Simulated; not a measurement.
For zinc-blende CuI, PBEsol+SOC (PAW) gives:

```
Item                               Value
------------------------------  --------
equilibrium lattice constant a   5.942 Å
bulk modulus                    49.0 GPa
band gap at the measured cell    0.87 eV
```

Task: What does HSE06 (plane waves, PAW) give for the same quantities?

Result: 
- lattice constant a: 6.094 Å (goes up by 2.6 %)
- bulk modulus: 36.7 GPa (decreases by 25 %)
- band gap at the measured cell: 2.65 eV (goes up by 1.78 eV)

For comparison: lattice constant a 6.053 ± 0.003 Å (measured, temperature not stated, not corrected to a static lattice, sources range from 6.044 to 6.054; as tabulated in arXiv:2305.18931); bulk modulus 36.6 GPa (measured, temperature not stated, no zero-point or thermal correction; as tabulated in Gopakumar et al. (2017), arXiv:1612.07068); band gap 3.12 eV (measured, temperature not stated, not corrected to a static lattice, sources range from 2.95 to 3.12; as tabulated in Abedi et al. (2022), arXiv:2211.14644).

Changes are worked out from the printed values.

Unless a cell is named, each level is at its own relaxed cell (PBEsol+SOC 26.22, HSE06 28.29 Å³/atom).

Spin–orbit coupling is included only where a level's name says +SOC; with heavier elements it mostly lowers gaps and can invert bands. Density-functional gaps are differences of (generalised) Kohn–Sham levels.

The program's density-functional and Hartree–Fock values are scalar-relativistic unless marked +SOC, with PAW data made under PBE.
